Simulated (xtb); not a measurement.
xtb input (GFN2-xTB):

```bash
xtb mol.xyz --gfn 2 --ohess tight --chrg 0 --uhf 1
```
mol.xyz:
```
13

C      0.80880467     2.02903371     0.00691845
C      0.81033281     0.50513201    -0.02028411
C     -0.53256010    -0.14165220    -0.00754723
C     -0.56992882    -1.67844623    -0.01985221
H     -1.58332855    -2.07053550     0.00158356
H      0.30454017     2.36541962     0.86119393
H      0.35114000     2.34427091    -0.91389938
H     -0.02951969    -2.03122581     0.85549946
H     -0.06024751    -2.02862426    -0.91385625
H      1.39636327     0.11636391    -0.84405884
H      1.41082406     0.13175573     0.89112964
H     -1.12316745     0.24776376    -0.89783781
H     -1.12510943     0.21036027     0.89831978
```

Output:

```
-----------------------------------------------------------
     |                   =====================                   |
     |                           x T B                           |
     |                   =====================                   |
     |                         S. Grimme                         |
     |          Mulliken Center for Theoretical Chemistry        |
     |                    University of Bonn                     |
      -----------------------------------------------------------

   xtb is free software: you can redistribute it and/or modify it under
   the terms of the GNU Lesser General Public License as published by
   the Free Software Foundation, either version 3 of the License, or
   (at your option) any later version.

   xtb is distributed in the hope that it will be useful,
   but WITHOUT ANY WARRANTY; without even the implied warranty of
   MERCHANTABILITY or FITNESS FOR A PARTICULAR PURPOSE.  See the
   GNU Lesser General Public License for more details.

   Cite this work as:
   * C. Bannwarth, E. Caldeweyher, S. Ehlert, A. Hansen, P. Pracht,
     J. Seibert, S. Spicher, S. Grimme, WIREs Comput. Mol. Sci., 2020, 11,
     e01493. DOI: 10.1002/wcms.1493

   for GFN2-xTB:
   * C. Bannwarth, S. Ehlert and S. Grimme., J. Chem. Theory Comput., 2019,
     15, 1652-1671. DOI: 10.1021/acs.jctc.8b01176
   for GFN1-xTB:
   * S. Grimme, C. Bannwarth, P. Shushkov, J. Chem. Theory Comput., 2017,
     13, 1989-2009. DOI: 10.1021/acs.jctc.7b00118
   for GFN0-xTB:
   * P. Pracht, E. Caldeweyher, S. Ehlert, S. Grimme, ChemRxiv, 2019, preprint.
     DOI: 10.26434/chemrxiv.8326202.v1
   for GFN-FF:
   * S. Spicher and S. Grimme, Angew. Chem. Int. Ed., 2020, 59, 15665-15673.
     DOI: 10.1002/anie.202004239

   for ALPB and GBSA implicit solvation:
   * S. Ehlert, M. Stahn, S. Spicher, S. Grimme, J. Chem. Theory Comput.,
     2021, 17, 4250-4261. DOI: 10.1021/acs.jctc.1c00471

   for ddCOSMO and CPCM-X implicit solvation:
   * M. Stahn, S. Ehlert, S. Grimme, J. Phys. Chem. A,
     2023, XX, XXXX-XXXX. DOI: 10.1021/acs.jpca.3c04382

   for DFT-D4:
   * E. Caldeweyher, C. Bannwarth and S. Grimme, J. Chem. Phys., 2017,
     147, 034112. DOI: 10.1063/1.4993215
   * E. Caldeweyher, S. Ehlert, A. Hansen, H. Neugebauer, S. Spicher,
     C. Bannwarth and S. Grimme, J. Chem. Phys., 2019, 150, 154122.
     DOI: 10.1063/1.5090222
   * E. Caldeweyher, J.-M. Mewes, S. Ehlert and S. Grimme, Phys. Chem. Chem. Phys.
     2020, 22, 8499-8512. DOI: 10.1039/D0CP00502A

   for sTDA-xTB:
   * S. Grimme and C. Bannwarth, J. Chem. Phys., 2016, 145, 054103.
     DOI: 10.1063/1.4959605

   in the mass-spec context:
   * V. Asgeirsson, C. Bauer and S. Grimme, Chem. Sci., 2017, 8, 4879.
[...]
     3   6 C       12   1 H                                       1.0914195
     3   6 C       13   1 H                                       1.0914282

 * 2 distinct bonds (by element types)

   Z      Z             #   av. dist./Å        max./Å        min./Å
   1 H    6 C           9     1.0865019     1.0935460     1.0725331
   6 C    6 C           2     1.4961379     1.5222389     1.4700369

           -------------------------------------------------
          |               Frequency Printout                |
           -------------------------------------------------
 projected vibrational frequencies (cm⁻¹)
eigval :       -0.00    -0.00     0.00     0.00     0.00     0.00
eigval :       64.20   111.20   230.65   259.95   395.15   523.74
eigval :      776.05   826.65   904.60   949.70  1069.12  1085.28
eigval :     1140.30  1170.86  1242.95  1270.28  1273.46  1326.08
eigval :     1403.96  1412.77  1478.87  1492.04  1500.65  1504.19
eigval :     2947.25  2953.73  2978.68  2990.01  3029.75  3030.41
eigval :     3035.78  3133.09  3172.37
 reduced masses (amu)
   1:  9.49   2:  9.49   3: 10.12   4:  8.70   5:  9.23   6:  6.81   7:  1.77   8:  6.68
   9:  1.99  10:  7.53  11:  7.49  12:  6.29  13:  1.63  14:  2.10  15:  7.45  16:  2.25
  17:  7.45  18:  8.64  19:  9.04  20:  5.90  21:  3.47  22:  3.14  23:  2.06  24:  3.91
  25:  2.56  26:  3.08  27:  2.39  28:  1.90  29:  1.53  30:  1.60  31:  1.78  32:  1.64
  33:  2.00  34:  1.49  35:  1.93  36:  1.96  37:  1.26  38:  1.43  39:  2.15
 IR intensities (km·mol⁻¹)
   1:  0.07   2:  0.02   3:  0.03   4:  0.01   5:  0.10   6:  0.00   7:  0.09   8:  0.05
   9:  0.00  10:  1.27  11:  6.66  12: 42.33  13:  8.61  14:  0.33  15:  4.32  16:  0.55
  17: 10.02  18:  1.95  19:  2.26  20:  1.74  21:  0.01  22:  0.26  23:  0.10  24:  7.46
  25:  4.28  26:  0.37  27:  0.07  28:  0.19  29:  3.08  30:  1.49  31: 26.23  32: 24.45
  33: 55.49  34: 33.00  35: 51.45  36: 57.69  37: 28.35  38: 26.59  39: 45.01
 Raman intensities (Ä⁴*amu⁻¹)
   1:  0.00   2:  0.00   3:  0.00   4:  0.00   5:  0.00   6:  0.00   7:  0.00   8:  0.00
   9:  0.00  10:  0.00  11:  0.00  12:  0.00  13:  0.00  14:  0.00  15:  0.00  16:  0.00
  17:  0.00  18:  0.00  19:  0.00  20:  0.00  21:  0.00  22:  0.00  23:  0.00  24:  0.00
Molecule has no symmetry elements
It seems to be the C1 point group
  25:  0.00  26:  0.00  27:  0.00  28:  0.00  29:  0.00  30:  0.00  31:  0.00  32:  0.00
  33:  0.00  34:  0.00  35:  0.00  36:  0.00  37:  0.00  38:  0.00  39:  0.00
 output can be read by thermo (or use thermo option).
 writing <g98.out> molden fake output.
 recommended (thermochemical) frequency scaling factor: 1.0
           -------------------------------------------------
          |             Thermodynamic Functions             |
           -------------------------------------------------

c1  symmetry found (for desy threshold:  0.10E+00) used in thermo

          ...................................................
          :                      SETUP                      :
          :.................................................:
          :  # frequencies                          33      :
          :  # imaginary freq.                       0      :
          :  linear?                             false      :
          :  only rotor calc.                    false      :
          :  symmetry                               c1      :
          :  rotational number                       1      :
          :  scaling factor                  1.0000000      :
          :  rotor cutoff                   50.0000000 cm⁻¹ :
          :  imag. cutoff                  -20.0000000 cm⁻¹ :
          :.................................................:

    mode    ω/cm⁻¹     T·S(HO)/kcal·mol⁻¹    T·S(FR)/kcal·mol⁻¹   T·S(vib)
   ------------------------------------------------------------------------
       1     64.20    -1.28910 ( 73.11%)    -0.98168 ( 26.89%)    -1.20643
       2    111.20    -0.96835 ( 96.07%)    -0.81930 (  3.93%)    -0.96249
       3    230.65    -0.55869 ( 99.78%)    -0.60341 (  0.22%)    -0.55879
       4    259.95    -0.49555 ( 99.86%)    -0.56800 (  0.14%)    -0.49565
   ------------------------------------------------------------------------

   temp. (K)  partition function   enthalpy   heat capacity  entropy
                                   cal/mol     cal/K/mol   cal/K/mol   J/K/mol
 298.15  VIB   26.5                 2171.202     14.280     13.500
         ROT  0.467E+05              888.752      2.981     24.348
         INT  0.124E+07             3059.954     17.261     37.848
         TR   0.418E+27             1481.254      4.968     38.031
         TOT                        4541.2079    22.2292    75.8789   317.4772

       T/K    H(0)-H(T)+PV         H(T)/Eh          T*S/Eh         G(T)/Eh
   ------------------------------------------------------------------------
    298.15    0.723688E-02    0.122703E+00    0.360525E-01    0.866505E-01
   ------------------------------------------------------------------------

         :::::::::::::::::::::::::::::::::::::::::::::::::::::
         ::                  THERMODYNAMIC                  ::
         :::::::::::::::::::::::::::::::::::::::::::::::::::::
         :: total free energy         -12.977499100696 Eh   ::
         ::.................................................::
         :: total energy              -13.064149607937 Eh   ::
         :: zero point energy           0.115466136439 Eh   ::
         :: G(RRHO) w/o ZPVE           -0.028815629198 Eh   ::
         :: G(RRHO) contrib.            0.086650507242 Eh   ::
         :::::::::::::::::::::::::::::::::::::::::::::::::::::

optimized geometry written to: xtbopt.xyz

           -------------------------------------------------
          | TOTAL ENERGY              -13.064149607937 Eh   |
          | TOTAL ENTHALPY            -12.941446596001 Eh   |
          | TOTAL FREE ENERGY         -12.977499100696 Eh   |
          | GRADIENT NORM               0.000646966384 Eh/α |
          | HOMO-LUMO GAP              10.953940540368 eV   |
           -------------------------------------------------

------------------------------------------------------------------------
------------------------------------------------------------------------
 total:
Note: The following floating-point exceptions are signalling: IEEE_UNDERFLOW_FLAG IEEE_DENORMAL
normal termination of xtb
 SCF:
 ANC optimizer:
 analytical hessian:
```
